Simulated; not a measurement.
**CH3O radical (built from SMILES C[O]): functionals against CCSD(T) at one geometry**

How do the functionals fare away from a minimum? The structure is a displaced guess of a reacting structure.

Program: an electronic-structure code, Gaussian basis. Level of theory: single points in def2-TZVPP. These are calculated values, not measurements.

Correlated methods freeze the cores. Orbitals are unrestricted. B3LYP uses VWN-RPA correlation.

### Step 1. Where the work starts

5 atoms, charge 0, spin multiplicity 2.

Atoms are counted from 1 here; the program's logs count them from 0.

Bond lengths: H1–C2 1.255 Å, H1–O3 1.229 Å, C2–O3 1.362 Å, C2–H4 1.161 Å, C2–H5 1.010 Å. Angles: C2–H1–O3 66.5°, H1–C2–O3 55.8°, H1–C2–H4 114.6°, H1–C2–H5 123.5°, O3–C2–H4 112.4°, O3–C2–H5 123.2°, H4–C2–H5 114.7°, H1–O3–C2 57.7°.

Coordinates:

```
atom    x (Å)    y (Å)    z (Å)
  H1  -0.1449  -1.0607  -0.1686
  C2  -0.0883   0.1913  -0.1000
  O3   0.3054  -0.6481   0.8975
  H4   0.8118   0.6662  -0.6592
  H5  -0.9035   0.7833  -0.0343
```

### Step 2. CCSD(T)/def2-TZVPP

Input file run/in.yaml:

```yaml
crystal:
  periodic: [false, false, false]
  atoms:
    - {symbol: H, position_ang: [-0.144900, -1.060700, -0.168600]}
    - {symbol: C, position_ang: [-0.088300, 0.191300, -0.100000]}
    - {symbol: O, position_ang: [0.305400, -0.648100, 0.897500]}
    - {symbol: H, position_ang: [0.811800, 0.666200, -0.659200]}
    - {symbol: H, position_ang: [-0.903500, 0.783300, -0.034300]}
basis:
  gaussian: {orbitals: def2-TZVPP}
magnetization: {spin_polarized: true, initial_magnetization: 1}
correlation: {method: ccsd_t}
scf: {omitted_lower_state_checks: [cluster_reference]}
output: {forces: true}
```

The command line of these runs was not kept.

Standard output, cut to the lines that bear on the results:

```text
Functional definition: HF
  name "HF"
  cite "Fock, Z. Phys. 61, 126 (1930) doi:10.1007/BF01340294"
  parent pbe
[...]
624 factors; integrals over basis functions are off by at most 8.8e-4 eV
[...]
mean field -3112.48855537 eV, -114.3818446895 hartree, gradient 5.4e-6 eV, S^2 0.795349; 0 other end points of the search recorded, 0 dependent functions left out
2 core orbitals not correlated: weight in the atoms' cores, before any rotation towards them, 1.000 or more for the frozen orbitals, at most 0.000 for the correlated occupied ones
reference -3112.48855537 eV, -114.3818446895 hartree; 7, 6 occupied and 95, 96 virtual orbitals, 624 factors
second order -10.81823354 eV of doubles, -0.00000000 eV of singles
cycle   1  -11.00055610 eV  change   -1.8e-1 eV  update   7.7e-2
[...]
cycle  16  -11.39933866 eV  change    8.3e-8 eV  update   1.2e-6
perturbative correction -0.43009664 eV, -0.0158057601 hartree
[...]
Total energy: -3124.31799068 eV, -114.8165684187 hartree
Atom 0 at    -0.144900    -1.060700    -0.168600 Å, force    -0.113483     0.248802    -0.277417 eV/Å
Atom 1 at    -0.088300     0.191300    -0.100000 Å, force     4.866420    -0.554491    -1.824347 eV/Å
Atom 2 at     0.305400    -0.648100     0.897500 Å, force    -0.199148    -0.510803     1.062737 eV/Å
Atom 3 at     0.811800     0.666200    -0.659200 Å, force    -1.595864    -0.768923     0.536420 eV/Å
Atom 4 at    -0.903500     0.783300    -0.034300 Å, force    -2.957925     1.585415     0.502607 eV/Å
Dipole moment:    -0.141229     0.143713    -0.308352 e Å
Checks for a lower state left out: cluster_reference
```

It took 24 s on 4 threads, shared host; peak memory 1.2 GiB.

### Step 3. PBE0-D4/def2-TZVPP

run/in.yaml, as its differences from that of step 2:

```diff
@@ -11,4 +11,3 @@
 magnetization: {spin_polarized: true, initial_magnetization: 1}
-correlation: {method: ccsd_t}
-scf: {omitted_lower_state_checks: [cluster_reference]}
-output: {forces: true}
+hamiltonian: {xc: pbe0, dispersion: d4}
+output: {forces: true, orbitals: {seedname: orbitals}}
```

Standard output, cut to the lines that bear on the results:

```text
Functional definition: PBE0
  name "PBE0"
  cite "Adamo & Barone, J. Chem. Phys. 110, 6158 (1999) doi:10.1063/1.478522"
  cite "Perdew, Burke & Ernzerhof, Phys. Rev. Lett. 77, 3865 (1996) doi:10.1103/PhysRevLett.77.3865"
[... 1 set-up line as earlier in the session ...]
[...]
508 factors; their error is unknown
[...]
mean field -3126.81285999 eV, -114.9082531747 hartree, gradient 6.1e-5 eV, S^2 0.759113; 0 other end points of the search recorded, 0 dependent functions left out
[...]
reference -3126.81288131 eV, -114.9082539582 hartree; 9, 8 occupied and 95, 96 virtual orbitals, 508 factors
Total energy: -3126.83813652 eV, -114.9091820702 hartree
Atom 0 at    -0.144900    -1.060700    -0.168600 Å, force    -0.127747     0.359476    -0.329111 eV/Å
Atom 1 at    -0.088300     0.191300    -0.100000 Å, force     5.049574    -1.108537    -1.358841 eV/Å
Atom 2 at     0.305400    -0.648100     0.897500 Å, force    -0.336461    -0.137735     0.688045 eV/Å
Atom 3 at     0.811800     0.666200    -0.659200 Å, force    -1.562360    -0.753071     0.509417 eV/Å
Atom 4 at    -0.903500     0.783300    -0.034300 Å, force    -3.023006     1.639868     0.490492 eV/Å
Dipole moment:    -0.141827     0.140557    -0.310859 e Å
```

Run time: 0.75 s. Hardware: 4 threads, shared host; peak memory 0.14 GiB.

### Step 4. wB97M-V/def2-TZVPP

run/in.yaml, as its differences from that of step 3:

```diff
@@ -11,3 +11,3 @@
 magnetization: {spin_polarized: true, initial_magnetization: 1}
-hamiltonian: {xc: pbe0, dispersion: d4}
-output: {forces: true, orbitals: {seedname: orbitals}}
+hamiltonian: {xc: {name: wB97M-V}}
+output: {forces: true}
```

The log in run was not kept; the run's report gives a total energy of -3128.938058 eV.

Wall time 2.4 s (4 threads, shared host); peak memory 0.22 GiB.

### Step 5. r2SCAN-D4/def2-TZVPP

run/in.yaml, as its differences from that of step 4:

```diff
@@ -11,3 +11,3 @@
 magnetization: {spin_polarized: true, initial_magnetization: 1}
-hamiltonian: {xc: {name: wB97M-V}}
+hamiltonian: {xc: r2scan, dispersion: d4}
 output: {forces: true}
```

Standard output, cut to the lines that bear on the results:

```text
Functional definition: r2SCAN
  name "r2SCAN"
  cite "Furness, Kaplan, Ning, Perdew & Sun, J. Phys. Chem. Lett. 11, 8208 (2020) doi:10.1021/acs.jpclett.0c02405"
  cite "Furness, Kaplan, Ning, Perdew & Sun, J. Phys. Chem. Lett. 11, 9248 (2020) doi:10.1021/acs.jpclett.0c03077"
  parent r2scan
[...]
508 factors; their error is unknown
[...]
mean field -3128.68329277 eV, -114.9769903118 hartree, gradient 6.9e-5 eV, S^2 0.760220; 0 other end points of the search recorded, 0 dependent functions left out
[...]
reference -3128.68330154 eV, -114.9769906340 hartree; 9, 8 occupied and 95, 96 virtual orbitals, 508 factors
Total energy: -3128.69059833 eV, -114.9772587860 hartree
Atom 0 at    -0.144900    -1.060700    -0.168600 Å, force    -0.104909     0.269251    -0.277014 eV/Å
Atom 1 at    -0.088300     0.191300    -0.100000 Å, force     4.888193    -0.792507    -1.584640 eV/Å
Atom 2 at     0.305400    -0.648100     0.897500 Å, force    -0.256222    -0.416130     0.926374 eV/Å
Atom 3 at     0.811800     0.666200    -0.659200 Å, force    -1.509299    -0.706585     0.454379 eV/Å
Atom 4 at    -0.903500     0.783300    -0.034300 Å, force    -3.017763     1.645971     0.480901 eV/Å
Dipole moment:    -0.144117     0.134534    -0.307129 e Å
```

Run time: 1.3 s. Hardware: 4 threads, shared host; peak memory 0.16 GiB.

### Step 6. PBE-D4/def2-TZVPP

run/in.yaml, as its differences from that of step 5:

```diff
@@ -11,3 +11,3 @@
 magnetization: {spin_polarized: true, initial_magnetization: 1}
-hamiltonian: {xc: r2scan, dispersion: d4}
+hamiltonian: {xc: pbe, dispersion: d4}
 output: {forces: true}
```

The log in run was not kept; the run's report gives a total energy of -3126.816087 eV.

Run time: 0.6 s. Hardware: 4 threads, shared host; peak memory 0.13 GiB.

### Step 7. B3LYP-D4/def2-TZVPP

run/in.yaml, as its differences from that of step 6:

```diff
@@ -11,3 +11,3 @@
 magnetization: {spin_polarized: true, initial_magnetization: 1}
-hamiltonian: {xc: pbe, dispersion: d4}
+hamiltonian: {xc: {name: B3LYP}, dispersion: d4}
 output: {forces: true}
```

The log in run was not kept; the run's report gives a total energy of -3130.510904 eV.

Run time: 0.7 s. Hardware: 4 threads, shared host; peak memory 0.14 GiB.

### Step 8. LC-wPBE/def2-TZVPP

run/in.yaml, as its differences from that of step 7:

```diff
@@ -11,3 +11,3 @@
 magnetization: {spin_polarized: true, initial_magnetization: 1}
-hamiltonian: {xc: {name: B3LYP}, dispersion: d4}
+hamiltonian: {xc: {name: LC-wPBE}}
 output: {forces: true}
```

Standard output, cut to the lines that bear on the results:

```text
Functional definition: LC-wPBE
  name "LC-wPBE"
  cite "Vydrov & Scuseria, J. Chem. Phys. 125, 234109 (2006) doi:10.1063/1.2409292"
  cite "Heyd & Scuseria, J. Chem. Phys. 120, 7274 (2004) doi:10.1063/1.1668634"
  cite "Ernzerhof & Perdew, J. Chem. Phys. 109, 3313 (1998) doi:10.1063/1.476928"
[... 2 set-up lines as earlier in the session ...]
[...]
508 factors; their error is unknown
163 factors; integrals over basis functions are off by at most 1.9e-5 eV
[...]
mean field -3128.47957943 eV, -114.9695039845 hartree, gradient 4.4e-5 eV, S^2 0.759251; 0 other end points of the search recorded, 0 dependent functions left out
[...]
reference -3128.47957944 eV, -114.9695039847 hartree; 9, 8 occupied and 95, 96 virtual orbitals, 508 factors
Total energy: -3128.47957944 eV, -114.9695039847 hartree
Atom 0 at    -0.144900    -1.060700    -0.168600 Å, force    -0.056166     0.424790    -0.158233 eV/Å
Atom 1 at    -0.088300     0.191300    -0.100000 Å, force     5.136846    -1.085235    -1.385525 eV/Å
Atom 2 at     0.305400    -0.648100     0.897500 Å, force    -0.429770    -0.147198     0.462016 eV/Å
Atom 3 at     0.811800     0.666200    -0.659200 Å, force    -1.627429    -0.811118     0.569903 eV/Å
Atom 4 at    -0.903500     0.783300    -0.034300 Å, force    -3.023481     1.618760     0.511840 eV/Å
Dipole moment:    -0.146479     0.148538    -0.331029 e Å
```

Run time: 0.9 s. Hardware: 4 threads, shared host; peak memory 0.14 GiB.

### Step 9. The levels compared

```
   method  RMS force component (eV/Å)  RMS error against CCSD(T) (eV/Å)  angle to CCSD(T) forces (°)  dipole (D)
  CCSD(T)                       1.710                         reference                    reference        1.77
  PBE0-D4                       1.728                             0.242                          8.1        1.77
  wB97M-V                       1.696                             0.154                          5.1        1.79
r2SCAN-D4                       1.699                             0.107                          3.6        1.75
   PBE-D4                       1.720                             0.177                          5.9        1.69
 B3LYP-D4                       1.697                             0.136                          4.6        1.79
  LC-wPBE                       1.747                             0.277                          9.1        1.88
```

Energy less the free neutral atoms in their ground states at the same level (atoms from separate runs):

Differences are taken before rounding.

```
      method                    rung  energy less atoms (eV)  from CCSD(T) (eV)
      PBE-D4                     GGA                 -16.432             -1.211
   r2SCAN-D4                meta-GGA                 -15.944             -0.723
     PBE0-D4                  hybrid                 -15.840             -0.619
    B3LYP-D4                  hybrid                 -15.835             -0.614
     LC-wPBE  range-separated hybrid                 -15.777             -0.556
     wB97M-V  range-separated hybrid                 -15.795             -0.574
Hartree-Fock            wavefunction                 -10.186             +5.036
         MP2            wavefunction                 -15.350             -0.129
        CCSD            wavefunction                 -14.924             +0.297
     CCSD(T)            wavefunction                 -15.221                  0
```

What each level took, beside its miss in the forces (shared host):

```
   method    time  RMS force error (eV/Å)
  CCSD(T)    24 s                       0
  PBE0-D4  0.75 s                   0.242
  wB97M-V   2.4 s                   0.154
r2SCAN-D4   1.3 s                   0.107
   PBE-D4   0.6 s                   0.177
 B3LYP-D4   0.7 s                   0.136
  LC-wPBE   0.9 s                   0.277
```

### Step 10. Summary of results

| quantity | value |
| --- | --- |
| energy less free atoms, CCSD(T)/def2-TZVPP | -15.221 eV |
| RMS force component | 1.696 to 1.747 eV/Å over the methods |
| RMS force error | PBE0-D4 0.242, wB97M-V 0.154, r2SCAN-D4 0.107, PBE-D4 0.177, B3LYP-D4 0.136, LC-wPBE 0.277 eV/Å |
| HOMO and LUMO, PBE0-D4 | -6.69 and -2.01 eV |
| T1 diagnostic | 0.020 |

In words: Against CCSD(T) the functionals' energies less atoms differ by -1.211 to -0.556 eV, PBE-D4 by -1.211 eV. The reference is not at the basis limit: in triple zeta CCSD(T) underbinds, which counts against methods that bind more; the gaps are no ranking. The forces of r2SCAN-D4 come nearest to CCSD(T), those of LC-wPBE are farthest. Frozen-core CCSD(T) forces in triple zeta carry basis errors of their own, and this is one geometry, so small gaps rank nothing.
